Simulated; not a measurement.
In LDA (plane waves, PAW), GaSe in the hexagonal phase (P6_3/mmc; Ga on 4f, Se on 4f) relaxes to a = 3.711 Å, c = 15.739 Å. Ga has 3 nearest neighbours from 2.44 Å (trigonal pyramidal); Se has 3 nearest neighbours from 2.44 Å (trigonal pyramidal). Against the elements it lies at -0.55 eV/atom, with no fitted shifts.

The Kohn–Sham gap is 0.85 eV (direct). The valence maximum lies at Γ and the conduction minimum at Γ. The screened hybrid HSE06 puts the gap at 1.81 eV. Gap from LDA with spin–orbit coupling: 0.83 eV. The electron mass is 0.087, 0.11, 0.11 mₑ (principal values). The hole mass is 0.075, 1.5, 1.5 mₑ (principal values).

The relaxed-ion elastic constants in GPa are C11 = 102, C12 = 27.4, C13 = 10.7, C33 = 35.2, C44 = 9.2. The elastic constants imply a Debye temperature near 223 K. Perturbation theory gives ε∞ = 8.54 (xx = yy), 7.22 (zz). Born charges are Ga +1.74, Se -1.74 e. Bader charges are Ga +0.62, Se -0.62 e.

Measured, for comparison: gap (eV) 2.02 [temperature not stated; as given in Sangtae Kim, Miso Lee, Changho Hong et al., Scientific Data (2020), doi:10.1038/s41597-020-00723-8] against 0.85 (0.83 with spin–orbit coupling); HSE06 1.81. The calculation is for a static lattice.

The cell was relaxed with LDA under the symmetry of its start. A crystal of weakly bound layers computed without a dispersion correction: the cell and the soft elastic constants depend strongly on that. The references are the lowest solids computed at this level, not always the standard phases. Spin–orbit coupling is left out wherever it is not named.

Potentials: the later of the program's two PAW sets.
